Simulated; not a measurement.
**BF+ (doublet): wB97M-V, B2PLYP over a scan of the distance B1–F2, 6-31G**

Aim: run BF+ (doublet) with these functionals over a scan of the distance B1–F2, and hold them against the top wave-function level at the same points.

Computed with an electronic-structure code, Gaussian basis. Level: 6-31G, all electrons in the functionals, frozen cores in the correlation of double hybrids and RPA.

Plan: wB97M-V, B2PLYP, at 0.956 Å; 1.070 Å; 1.212 Å; 1.308 Å; 1.494 Å; 1.688 Å; 1.910 Å; 2.222 Å; 2.728 Å; 3.298 Å; 4.182 Å.

30 further runs of the same task are left out: 8 for a known fault of the program, 14 that didn't finish, 8 set aside as unsound or not needed. Runs told in other sessions of the task aren't counted.

## Step 1: What is computed

The geometry derives from a PBE0/def2-TZVP stationary point (not a proven minimum). One bond is set to the value named and the two fragments are kept rigid.

2 atoms, charge 1, spin multiplicity 2.

Atoms are counted from 1 here; the program's logs count them from 0.

Bond lengths: B1–F2 1.212 Å.

No dispersion term is added; wB97M-V holds VV10 nonlocal correlation.

The geometry shown and the zero of energy belong to the point 1.212 Å. The yardstick, FCI, and other wave-function levels (R restricted, U unrestricted, valence and pair active spaces) come from earlier runs.

## Step 2: wB97M-V, 0.956 Å

in.yaml reads:

```yaml
crystal:
  periodic: [false, false, false]
  atoms:
    - {symbol: B, position_ang: [0.000000, 0.000000, 0.000000]}
    - {symbol: F, position_ang: [0.000000, 0.000000, 0.956000]}
basis:
  gaussian: {orbitals: 6-31G}
total_charge: 1
magnetization: {spin_polarized: true, initial_magnetization: 1}
hamiltonian: {xc: {name: wB97M-V}}
output: {orbitals: {seedname: orbitals}}
```

Command:

```console
dft run in.yaml --threads 1 --pin off --events-out ev --progress --plain --max-ram 2393MiB
```

What it wrote (excerpt; [...] marks lines left out):

```text
Functional definition: wB97M-V
  name "wB97M-V"
  cite "Mardirossian & Head-Gordon, J. Chem. Phys. 144, 214110 (2016) doi:10.1063/1.4952647"
  cite "Becke, J. Chem. Phys. 107, 8554 (1997) doi:10.1063/1.475007"
  cite "Vydrov & Van Voorhis, J. Chem. Phys. 133, 244103 (2010) doi:10.1063/1.3521275"
  # Of w^i u^j: cxij and so on, Table III.
[...]
  gx(w, u) = 1 - cx + cx01*u + cx10*w
  gss(w, u) = css00 + css04*u^4 + css10*w + css20*w^2 + css43*w^4*u^3
  gos(w, u) = cos00 + cos10*w + (cos20 + cos21*u)*w^2 + (cos60 + cos61*u)*w^6
[...]
      + integral(e_c_pw_mod_opposite_spin*gos(b97_w_opposite, b97_u_opposite)) + vv10(b, c)
202 factors; integrals over basis functions are off by at most 8.8e-5 eV
75 factors; integrals over basis functions are off by at most 5.1e-6 eV
[...]
a density is far from that of the atoms, so the factors are made again for it
218 factors; integrals over basis functions are off by at most 5.7e-5 eV
75 factors; integrals over basis functions are off by at most 3.5e-6 eV
[...]
mean field -3373.49733361 eV, -123.9737403717 hartree, gradient 3.8e-6 eV, S^2 0.752316; 0 other end points of the search recorded, 0 dependent functions left out
reference -3373.49735125 eV, -123.9737410197 hartree; 7, 6 occupied and 11, 12 virtual orbitals, 218 factors
Total energy: -3373.49735125 eV, -123.9737410197 hartree
```

Run time: 3.4 s. Hardware: 1 thread of Arm Neoverse N1, shared host.

From the report: ⟨S²⟩ of the determinant 0.752 (pure doublet: 0.75).

## Step 3: wB97M-V, 1.070 Å

in.yaml reads:

```yaml
crystal:
  periodic: [false, false, false]
  atoms:
    - {symbol: B, position_ang: [0.000000, 0.000000, 0.000000]}
    - {symbol: F, position_ang: [0.000000, 0.000000, 1.070000]}
basis:
  gaussian: {orbitals: 6-31G}
total_charge: 1
magnetization: {spin_polarized: true, initial_magnetization: 1}
hamiltonian: {xc: {name: wB97M-V}}
output: {forces: true, orbitals: {seedname: orbitals}}
```

The command is unchanged.

What it wrote (excerpt; [...] marks lines left out):

```text
Functional definition: wB97M-V
  name "wB97M-V"
  cite "Mardirossian & Head-Gordon, J. Chem. Phys. 144, 214110 (2016) doi:10.1063/1.4952647"
  cite "Becke, J. Chem. Phys. 107, 8554 (1997) doi:10.1063/1.475007"
  cite "Vydrov & Van Voorhis, J. Chem. Phys. 133, 244103 (2010) doi:10.1063/1.3521275"
  # Of w^i u^j: cxij and so on, Table III.
[...]
  gx(w, u) = 1 - cx + cx01*u + cx10*w
  gss(w, u) = css00 + css04*u^4 + css10*w + css20*w^2 + css43*w^4*u^3
  gos(w, u) = cos00 + cos10*w + (cos20 + cos21*u)*w^2 + (cos60 + cos61*u)*w^6
[...]
      + integral(e_c_pw_mod_opposite_spin*gos(b97_w_opposite, b97_u_opposite)) + vv10(b, c)
201 factors; integrals over basis functions are off by at most 9.6e-5 eV
75 factors; integrals over basis functions are off by at most 4.9e-6 eV
[...]
mean field -3377.49524384 eV, -124.1206608628 hartree, gradient 2.0e-6 eV, S^2 0.752689; 0 other end points of the search recorded, 0 dependent functions left out
[...]
reference -3377.49526119 eV, -124.1206615004 hartree; 7, 6 occupied and 11, 12 virtual orbitals, 201 factors
Total energy: -3377.49526119 eV, -124.1206615004 hartree
Atom 0 at     0.000000     0.000000     0.000000 Å, force     0.000000    -0.000000   -21.363944 eV/Å
Atom 1 at     0.000000     0.000000     1.070000 Å, force    -0.000000     0.000000    21.363944 eV/Å
Dipole moment:     0.000000    -0.000000    -0.594284 e Å
```

It took 2.2 s on 1 thread of Arm Neoverse N1, shared host.

From the report: ⟨S²⟩ of the determinant 0.753 (pure doublet: 0.75).

## Step 4: wB97M-V, 1.212 Å

in.yaml reads:

```yaml
crystal:
  periodic: [false, false, false]
  atoms:
    - {symbol: B, position_ang: [0.000000, 0.000000, 0.000000]}
    - {symbol: F, position_ang: [0.000000, 0.000000, 1.212300]}
basis:
  gaussian: {orbitals: 6-31G}
total_charge: 1
magnetization: {spin_polarized: true, initial_magnetization: 1}
hamiltonian: {xc: {name: wB97M-V}}
output: {orbitals: {seedname: orbitals}}
```

The command is unchanged.

What it wrote (excerpt; [...] marks lines left out):

```text
Functional definition: wB97M-V
  name "wB97M-V"
  cite "Mardirossian & Head-Gordon, J. Chem. Phys. 144, 214110 (2016) doi:10.1063/1.4952647"
  cite "Becke, J. Chem. Phys. 107, 8554 (1997) doi:10.1063/1.475007"
  cite "Vydrov & Van Voorhis, J. Chem. Phys. 133, 244103 (2010) doi:10.1063/1.3521275"
  # Of w^i u^j: cxij and so on, Table III.
[...]
  gx(w, u) = 1 - cx + cx01*u + cx10*w
  gss(w, u) = css00 + css04*u^4 + css10*w + css20*w^2 + css43*w^4*u^3
  gos(w, u) = cos00 + cos10*w + (cos20 + cos21*u)*w^2 + (cos60 + cos61*u)*w^6
[...]
      + integral(e_c_pw_mod_opposite_spin*gos(b97_w_opposite, b97_u_opposite)) + vv10(b, c)
201 factors; integrals over basis functions are off by at most 1.2e-4 eV
75 factors; integrals over basis functions are off by at most 6.8e-6 eV
[...]
mean field -3379.07823614 eV, -124.1788347566 hartree, gradient 8.6e-6 eV, S^2 0.753132; 0 other end points of the search recorded, 0 dependent functions left out
reference -3379.07825338 eV, -124.1788353901 hartree; 7, 6 occupied and 11, 12 virtual orbitals, 201 factors
Total energy: -3379.07825338 eV, -124.1788353901 hartree
```

Wall time 1.9 s (1 thread of Arm Neoverse N1, shared host).

From the report: ⟨S²⟩ of the determinant 0.753 (pure doublet: 0.75).

## Step 5: wB97M-V, 1.308 Å

in.yaml reads:

```yaml
crystal:
  periodic: [false, false, false]
  atoms:
    - {symbol: B, position_ang: [0.000000, 0.000000, 0.000000]}
    - {symbol: F, position_ang: [0.000000, 0.000000, 1.308000]}
basis:
  gaussian: {orbitals: 6-31G}
total_charge: 1
magnetization: {spin_polarized: true, initial_magnetization: 1}
hamiltonian: {xc: {name: wB97M-V}}
output: {forces: true, orbitals: {seedname: orbitals}}
```

The command is unchanged.

What it wrote (excerpt; [...] marks lines left out):

```text
Functional definition: wB97M-V
  name "wB97M-V"
  cite "Mardirossian & Head-Gordon, J. Chem. Phys. 144, 214110 (2016) doi:10.1063/1.4952647"
  cite "Becke, J. Chem. Phys. 107, 8554 (1997) doi:10.1063/1.475007"
  cite "Vydrov & Van Voorhis, J. Chem. Phys. 133, 244103 (2010) doi:10.1063/1.3521275"
  # Of w^i u^j: cxij and so on, Table III.
[...]
  gx(w, u) = 1 - cx + cx01*u + cx10*w
  gss(w, u) = css00 + css04*u^4 + css10*w + css20*w^2 + css43*w^4*u^3
  gos(w, u) = cos00 + cos10*w + (cos20 + cos21*u)*w^2 + (cos60 + cos61*u)*w^6
[...]
      + integral(e_c_pw_mod_opposite_spin*gos(b97_w_opposite, b97_u_opposite)) + vv10(b, c)
201 factors; integrals over basis functions are off by at most 1.3e-4 eV
75 factors; integrals over basis functions are off by at most 8.0e-6 eV
[...]
mean field -3379.10553368 eV, -124.1798379226 hartree, gradient 2.4e-5 eV, S^2 0.753357; 0 other end points of the search recorded, 0 dependent functions left out
[...]
reference -3379.10555092 eV, -124.1798385565 hartree; 7, 6 occupied and 11, 12 virtual orbitals, 201 factors
Total energy: -3379.10555092 eV, -124.1798385565 hartree
Atom 0 at     0.000000     0.000000     0.000000 Å, force    -0.000000     0.000000     2.299622 eV/Å
Atom 1 at     0.000000     0.000000     1.308000 Å, force    -0.000000     0.000000    -2.299622 eV/Å
Dipole moment:     0.000000    -0.000000    -0.866175 e Å
```

Run time: 2.4 s. Hardware: 1 thread of Arm Neoverse N1, shared host.

From the report: ⟨S²⟩ of the determinant 0.753 (pure doublet: 0.75).

From 1.212 Å: -0.027 eV.

## Step 6: wB97M-V, 1.494 Å

Changes to in.yaml since step 5:

```diff
@@ -4,3 +4,3 @@
     - {symbol: B, position_ang: [0.000000, 0.000000, 0.000000]}
-    - {symbol: F, position_ang: [0.000000, 0.000000, 1.308000]}
+    - {symbol: F, position_ang: [0.000000, 0.000000, 1.494000]}
 basis:
```

Same command.

What it wrote (excerpt; [...] marks lines left out):

```text
Functional definition: wB97M-V
  name "wB97M-V"
  cite "Mardirossian & Head-Gordon, J. Chem. Phys. 144, 214110 (2016) doi:10.1063/1.4952647"
  cite "Becke, J. Chem. Phys. 107, 8554 (1997) doi:10.1063/1.475007"
  cite "Vydrov & Van Voorhis, J. Chem. Phys. 133, 244103 (2010) doi:10.1063/1.3521275"
  # Of w^i u^j: cxij and so on, Table III.
[...]
  gx(w, u) = 1 - cx + cx01*u + cx10*w
  gss(w, u) = css00 + css04*u^4 + css10*w + css20*w^2 + css43*w^4*u^3
  gos(w, u) = cos00 + cos10*w + (cos20 + cos21*u)*w^2 + (cos60 + cos61*u)*w^6
[...]
      + integral(e_c_pw_mod_opposite_spin*gos(b97_w_opposite, b97_u_opposite)) + vv10(b, c)
201 factors; integrals over basis functions are off by at most 1.8e-4 eV
75 factors; integrals over basis functions are off by at most 9.5e-6 eV
[...]
mean field -3378.16225519 eV, -124.1451730776 hartree, gradient 2.1e-5 eV, S^2 0.753691; 0 other end points of the search recorded, 0 dependent functions left out
[...]
reference -3378.16227268 eV, -124.1451737202 hartree; 7, 6 occupied and 11, 12 virtual orbitals, 201 factors
Total energy: -3378.16227268 eV, -124.1451737202 hartree
Atom 0 at     0.000000     0.000000     0.000000 Å, force    -0.000000    -0.000000     6.802868 eV/Å
Atom 1 at     0.000000     0.000000     1.494000 Å, force     0.000000    -0.000000    -6.802868 eV/Å
Dipole moment:    -0.000000    -0.000000    -1.060209 e Å
```

Run time: 2.4 s. Hardware: 1 thread of Arm Neoverse N1, shared host.

From the report: ⟨S²⟩ of the determinant 0.754 (pure doublet: 0.75).

From 1.212 Å: +0.916 eV.

## Step 7: wB97M-V, 1.688 Å

Changes to in.yaml since step 6:

```diff
@@ -4,3 +4,3 @@
     - {symbol: B, position_ang: [0.000000, 0.000000, 0.000000]}
-    - {symbol: F, position_ang: [0.000000, 0.000000, 1.494000]}
+    - {symbol: F, position_ang: [0.000000, 0.000000, 1.688000]}
 basis:
```

Launched as before.

What it wrote (excerpt; [...] marks lines left out):

```text
Functional definition: wB97M-V
  name "wB97M-V"
  cite "Mardirossian & Head-Gordon, J. Chem. Phys. 144, 214110 (2016) doi:10.1063/1.4952647"
  cite "Becke, J. Chem. Phys. 107, 8554 (1997) doi:10.1063/1.475007"
  cite "Vydrov & Van Voorhis, J. Chem. Phys. 133, 244103 (2010) doi:10.1063/1.3521275"
  # Of w^i u^j: cxij and so on, Table III.
[...]
  gx(w, u) = 1 - cx + cx01*u + cx10*w
  gss(w, u) = css00 + css04*u^4 + css10*w + css20*w^2 + css43*w^4*u^3
  gos(w, u) = cos00 + cos10*w + (cos20 + cos21*u)*w^2 + (cos60 + cos61*u)*w^6
[...]
      + integral(e_c_pw_mod_opposite_spin*gos(b97_w_opposite, b97_u_opposite)) + vv10(b, c)
201 factors; integrals over basis functions are off by at most 2.3e-4 eV
75 factors; integrals over basis functions are off by at most 1.0e-5 eV
[...]
mean field -3376.79094841 eV, -124.0947784830 hartree, gradient 4.1e-5 eV, S^2 0.759675; 0 other end points of the search recorded, 0 dependent functions left out
[...]
reference -3376.79096619 eV, -124.0947791364 hartree; 7, 6 occupied and 11, 12 virtual orbitals, 201 factors
Total energy: -3376.79096619 eV, -124.0947791364 hartree
Atom 0 at     0.000000     0.000000     0.000000 Å, force    -0.000000     0.000000     6.725634 eV/Å
Atom 1 at     0.000000     0.000000     1.688000 Å, force     0.000000    -0.000000    -6.725634 eV/Å
Dipole moment:     0.000000    -0.000000    -1.211757 e Å
```

Wall time 2.2 s (1 thread of Arm Neoverse N1, shared host).

From the report: ⟨S²⟩ of the determinant 0.760 (pure doublet: 0.75).

From 1.212 Å: +2.287 eV.

## Step 8: wB97M-V, 1.910 Å

Changes to in.yaml since step 7:

```diff
@@ -4,3 +4,3 @@
     - {symbol: B, position_ang: [0.000000, 0.000000, 0.000000]}
-    - {symbol: F, position_ang: [0.000000, 0.000000, 1.688000]}
+    - {symbol: F, position_ang: [0.000000, 0.000000, 1.910000]}
 basis:
```

The command is unchanged.

What it wrote (excerpt; [...] marks lines left out):

```text
Functional definition: wB97M-V
  name "wB97M-V"
  cite "Mardirossian & Head-Gordon, J. Chem. Phys. 144, 214110 (2016) doi:10.1063/1.4952647"
  cite "Becke, J. Chem. Phys. 107, 8554 (1997) doi:10.1063/1.475007"
  cite "Vydrov & Van Voorhis, J. Chem. Phys. 133, 244103 (2010) doi:10.1063/1.3521275"
  # Of w^i u^j: cxij and so on, Table III.
[...]
  gx(w, u) = 1 - cx + cx01*u + cx10*w
  gss(w, u) = css00 + css04*u^4 + css10*w + css20*w^2 + css43*w^4*u^3
  gos(w, u) = cos00 + cos10*w + (cos20 + cos21*u)*w^2 + (cos60 + cos61*u)*w^6
[...]
      + integral(e_c_pw_mod_opposite_spin*gos(b97_w_opposite, b97_u_opposite)) + vv10(b, c)
201 factors; integrals over basis functions are off by at most 2.2e-4 eV
75 factors; integrals over basis functions are off by at most 1.0e-5 eV
[...]
mean field -3375.67168788 eV, -124.0536464170 hartree, gradient 8.0e-6 eV, S^2 0.781435; 1 other end points of the search recorded, 0 dependent functions left out
[...]
reference -3375.67170580 eV, -124.0536470757 hartree; 7, 6 occupied and 11, 12 virtual orbitals, 201 factors
Total energy: -3375.67170580 eV, -124.0536470757 hartree
Atom 0 at     0.000000     0.000000     0.000000 Å, force     0.000000    -0.000000     3.068110 eV/Å
Atom 1 at     0.000000     0.000000     1.910000 Å, force     0.000000    -0.000000    -3.068110 eV/Å
Dipole moment:    -0.000000    -0.000000    -1.230368 e Å
```

Run time: 3.2 s. Hardware: 1 thread of Arm Neoverse N1, shared host.

From the report: ⟨S²⟩ of the determinant 0.781 (pure doublet: 0.75).

From 1.212 Å: +3.407 eV.

## Step 9: wB97M-V, 2.222 Å

Changes to in.yaml since step 8:

```diff
@@ -4,3 +4,3 @@
     - {symbol: B, position_ang: [0.000000, 0.000000, 0.000000]}
-    - {symbol: F, position_ang: [0.000000, 0.000000, 1.910000]}
+    - {symbol: F, position_ang: [0.000000, 0.000000, 2.222000]}
 basis:
```

The command is unchanged.

What it wrote (excerpt; [...] marks lines left out):

```text
Functional definition: wB97M-V
  name "wB97M-V"
  cite "Mardirossian & Head-Gordon, J. Chem. Phys. 144, 214110 (2016) doi:10.1063/1.4952647"
  cite "Becke, J. Chem. Phys. 107, 8554 (1997) doi:10.1063/1.475007"
  cite "Vydrov & Van Voorhis, J. Chem. Phys. 133, 244103 (2010) doi:10.1063/1.3521275"
  # Of w^i u^j: cxij and so on, Table III.
[...]
  gx(w, u) = 1 - cx + cx01*u + cx10*w
  gss(w, u) = css00 + css04*u^4 + css10*w + css20*w^2 + css43*w^4*u^3
  gos(w, u) = cos00 + cos10*w + (cos20 + cos21*u)*w^2 + (cos60 + cos61*u)*w^6
[...]
      + integral(e_c_pw_mod_opposite_spin*gos(b97_w_opposite, b97_u_opposite)) + vv10(b, c)
201 factors; integrals over basis functions are off by at most 2.6e-4 eV
75 factors; integrals over basis functions are off by at most 1.1e-5 eV
[...]
mean field -3375.50059997 eV, -124.0473590523 hartree, gradient 3.9e-7 eV, S^2 0.752480; 3 other end points of the search recorded, 0 dependent functions left out
[...]
reference -3375.50061800 eV, -124.0473597150 hartree; 7, 6 occupied and 11, 12 virtual orbitals, 201 factors
Total energy: -3375.50061800 eV, -124.0473597150 hartree
Atom 0 at     0.000000     0.000000     0.000000 Å, force    -0.000000     0.000000    -0.005535 eV/Å
Atom 1 at     0.000000     0.000000     2.222000 Å, force    -0.000000    -0.000000     0.005535 eV/Å
Dipole moment:    -0.000000     0.000000    -1.123712 e Å
```

Wall time 8 s (1 thread of Arm Neoverse N1, shared host).

From the report: ⟨S²⟩ of the determinant 0.752 (pure doublet: 0.75).

From 1.212 Å: +3.578 eV.

## Step 10: wB97M-V, 2.728 Å

in.yaml reads:

```yaml
crystal:
  periodic: [false, false, false]
  atoms:
    - {symbol: B, position_ang: [0.000000, 0.000000, 0.000000]}
    - {symbol: F, position_ang: [0.000000, 0.000000, 2.728000]}
basis:
  gaussian: {orbitals: 6-31G}
total_charge: 1
magnetization: {spin_polarized: true, initial_magnetization: 1}
hamiltonian: {xc: {name: wB97M-V}}
output: {orbitals: {seedname: orbitals}}
```

The command is unchanged.

What it wrote (excerpt; [...] marks lines left out):

```text
Functional definition: wB97M-V
  name "wB97M-V"
  cite "Mardirossian & Head-Gordon, J. Chem. Phys. 144, 214110 (2016) doi:10.1063/1.4952647"
  cite "Becke, J. Chem. Phys. 107, 8554 (1997) doi:10.1063/1.475007"
  cite "Vydrov & Van Voorhis, J. Chem. Phys. 133, 244103 (2010) doi:10.1063/1.3521275"
  # Of w^i u^j: cxij and so on, Table III.
[...]
  gx(w, u) = 1 - cx + cx01*u + cx10*w
  gss(w, u) = css00 + css04*u^4 + css10*w + css20*w^2 + css43*w^4*u^3
  gos(w, u) = cos00 + cos10*w + (cos20 + cos21*u)*w^2 + (cos60 + cos61*u)*w^6
[...]
      + integral(e_c_pw_mod_opposite_spin*gos(b97_w_opposite, b97_u_opposite)) + vv10(b, c)
201 factors; integrals over basis functions are off by at most 2.8e-4 eV
75 factors; integrals over basis functions are off by at most 1.1e-5 eV
[...]
mean field -3375.39059317 eV, -124.0433163769 hartree, gradient 3.1e-6 eV, S^2 0.751647; 3 other end points of the search recorded, 0 dependent functions left out
reference -3375.39061198 eV, -124.0433170682 hartree; 7, 6 occupied and 11, 12 virtual orbitals, 201 factors
Total energy: -3375.39061198 eV, -124.0433170682 hartree
```

Wall time 6.5 s (1 thread of Arm Neoverse N1, shared host).

From the report: ⟨S²⟩ of the determinant 0.752 (pure doublet: 0.75).

From 1.212 Å: +3.688 eV.

## Step 11: wB97M-V, 3.298 Å

in.yaml reads:

```yaml
crystal:
  periodic: [false, false, false]
  atoms:
    - {symbol: B, position_ang: [0.000000, 0.000000, 0.000000]}
    - {symbol: F, position_ang: [0.000000, 0.000000, 3.298000]}
basis:
  gaussian: {orbitals: 6-31G}
total_charge: 1
magnetization: {spin_polarized: true, initial_magnetization: 1}
hamiltonian: {xc: {name: wB97M-V}}
output: {forces: true, orbitals: {seedname: orbitals}}
```

Same command.

What it wrote (excerpt; [...] marks lines left out):

```text
Functional definition: wB97M-V
  name "wB97M-V"
  cite "Mardirossian & Head-Gordon, J. Chem. Phys. 144, 214110 (2016) doi:10.1063/1.4952647"
  cite "Becke, J. Chem. Phys. 107, 8554 (1997) doi:10.1063/1.475007"
  cite "Vydrov & Van Voorhis, J. Chem. Phys. 133, 244103 (2010) doi:10.1063/1.3521275"
  # Of w^i u^j: cxij and so on, Table III.
[...]
  gx(w, u) = 1 - cx + cx01*u + cx10*w
  gss(w, u) = css00 + css04*u^4 + css10*w + css20*w^2 + css43*w^4*u^3
  gos(w, u) = cos00 + cos10*w + (cos20 + cos21*u)*w^2 + (cos60 + cos61*u)*w^6
[...]
      + integral(e_c_pw_mod_opposite_spin*gos(b97_w_opposite, b97_u_opposite)) + vv10(b, c)
201 factors; integrals over basis functions are off by at most 5.0e-4 eV
75 factors; integrals over basis functions are off by at most 1.2e-5 eV
[...]
mean field -3375.24154771 eV, -124.0378390576 hartree, gradient 5.6e-6 eV, S^2 0.750904; 3 other end points of the search recorded, 0 dependent functions left out
[...]
reference -3375.24156681 eV, -124.0378397592 hartree; 7, 6 occupied and 11, 12 virtual orbitals, 201 factors
Total energy: -3375.24156681 eV, -124.0378397592 hartree
Atom 0 at     0.000000     0.000000     0.000000 Å, force     0.000000    -0.000000     0.205076 eV/Å
Atom 1 at     0.000000     0.000000     3.298000 Å, force     0.000000     0.000000    -0.205076 eV/Å
Dipole moment:    -0.000000     0.000000    -2.062495 e Å
```

It took 8 s on 1 thread of Arm Neoverse N1, shared host.

From the report: ⟨S²⟩ of the determinant 0.751 (pure doublet: 0.75).

From 1.212 Å: +3.837 eV.

## Step 12: wB97M-V, 4.182 Å

Changes to in.yaml since step 11:

```diff
@@ -4,3 +4,3 @@
     - {symbol: B, position_ang: [0.000000, 0.000000, 0.000000]}
-    - {symbol: F, position_ang: [0.000000, 0.000000, 3.298000]}
+    - {symbol: F, position_ang: [0.000000, 0.000000, 4.182000]}
 basis:
```

The command is unchanged.

What it wrote (excerpt; [...] marks lines left out):

```text
Functional definition: wB97M-V
  name "wB97M-V"
  cite "Mardirossian & Head-Gordon, J. Chem. Phys. 144, 214110 (2016) doi:10.1063/1.4952647"
  cite "Becke, J. Chem. Phys. 107, 8554 (1997) doi:10.1063/1.475007"
  cite "Vydrov & Van Voorhis, J. Chem. Phys. 133, 244103 (2010) doi:10.1063/1.3521275"
  # Of w^i u^j: cxij and so on, Table III.
[...]
  gx(w, u) = 1 - cx + cx01*u + cx10*w
  gss(w, u) = css00 + css04*u^4 + css10*w + css20*w^2 + css43*w^4*u^3
  gos(w, u) = cos00 + cos10*w + (cos20 + cos21*u)*w^2 + (cos60 + cos61*u)*w^6
[...]
      + integral(e_c_pw_mod_opposite_spin*gos(b97_w_opposite, b97_u_opposite)) + vv10(b, c)
201 factors; integrals over basis functions are off by at most 1.9e-4 eV
75 factors; integrals over basis functions are off by at most 1.3e-5 eV
[...]
mean field -3375.14038717 eV, -124.0341214760 hartree, gradient 4.7e-8 eV, S^2 0.750584; 3 other end points of the search recorded, 0 dependent functions left out
[...]
reference -3375.14040677 eV, -124.0341221963 hartree; 7, 6 occupied and 11, 12 virtual orbitals, 201 factors
Total energy: -3375.14040677 eV, -124.0341221963 hartree
Atom 0 at     0.000000     0.000000     0.000000 Å, force     0.000000     0.000000     0.043752 eV/Å
Atom 1 at     0.000000     0.000000     4.182000 Å, force    -0.000000    -0.000000    -0.043752 eV/Å
Dipole moment:     0.000000    -0.000000    -2.679650 e Å
```

It took 9 s on 1 thread of Arm Neoverse N1, shared host.

From the report: ⟨S²⟩ of the determinant 0.751 (pure doublet: 0.75).

From 1.212 Å: +3.938 eV.

(Continued in part 2 of 2.)
